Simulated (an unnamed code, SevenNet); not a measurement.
**Zinc-blende ZnTe, formation enthalpy**

Reference value: -0.61 eV/atom (measured, 298 K, no zero-point or thermal correction; as tabulated in Zhang et al. (2018), doi:10.1038/s41524-018-0065-z).

### Question
Put these levels in order of the formation enthalpy that they give for zinc-blende ZnTe, smallest first: LDA (unnamed code), PBEsol-D3(BJ) (unnamed code), SevenNet-0, r²SCAN (unnamed code), r²SCAN+rVV10 (unnamed code).

### Answer
r²SCAN (-0.568 eV/atom), r²SCAN+rVV10 (-0.533 eV/atom), SevenNet-0 (-0.491 eV/atom), LDA (-0.395 eV/atom), PBEsol-D3(BJ) (-0.320 eV/atom)

Differences against the reference: SevenNet-0 +0.119 eV/atom, LDA +0.215 eV/atom, PBEsol-D3(BJ) +0.290 eV/atom, r²SCAN +0.042 eV/atom, r²SCAN+rVV10 +0.077 eV/atom.

The reference isn't brought to a static lattice, while the calculations are for one, so the differences are not the levels' errors alone.  Density-functional levels without +SOC have no spin–orbit coupling, which shifts binding energies of heavy elements. r²SCAN: an element that serves as reference has a cell well above its measured volume. Each level is taken at its own relaxed cell. Cutoffs differ between the levels. The unnamed code's density-functional and Hartree–Fock values are scalar-relativistic unless marked +SOC, with PAW data made under PBE.

Machine-learned potentials (SevenNet-0) are trained on DFT data: a solid inside that data is no test of them.

Differences are worked out from the printed values.
